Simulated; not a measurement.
A calculation on rock-salt MgSe returned lattice constant a 5.442 Å, formation enthalpy -1.322 eV/atom.

For reference: lattice constant a 5.46 Å (measured, room temperature, not corrected to a static lattice; as tabulated in Lucero et al. (2012), arXiv:1111.4515); formation enthalpy -1.52 eV/atom (measured, 298 K, not corrected to a static lattice; as tabulated in Zhang et al. (2018), doi:10.1038/s41524-018-0065-z).

Which level of theory produced these numbers?
(A) rVV10
(B) r²SCAN+rVV10
(C) HSE06
(D) PBE-D4

D, PBE-D4

The others give: rVV10 5.532 Å, -1.243 eV/atom; r²SCAN+rVV10 5.454 Å, -1.473 eV/atom; HSE06 5.465 Å, -1.402 eV/atom.

Unless a cell is named, each level is at its own relaxed cell (HSE06 20.40, PBE-D4 20.15, r²SCAN+rVV10 20.28, rVV10 21.16 Å³/atom).

Caveats: hybrids on metals are sensitive to the k mesh and can open a false gap (HSE06, for the Mg metal reference). In the PBE-D4 runs behind the formation enthalpy, an interatomic distance lies near a switch of the dispersion term, which can move the relaxed cell. The program's density-functional and Hartree–Fock values are scalar-relativistic unless marked +SOC, with PAW data made under PBE.
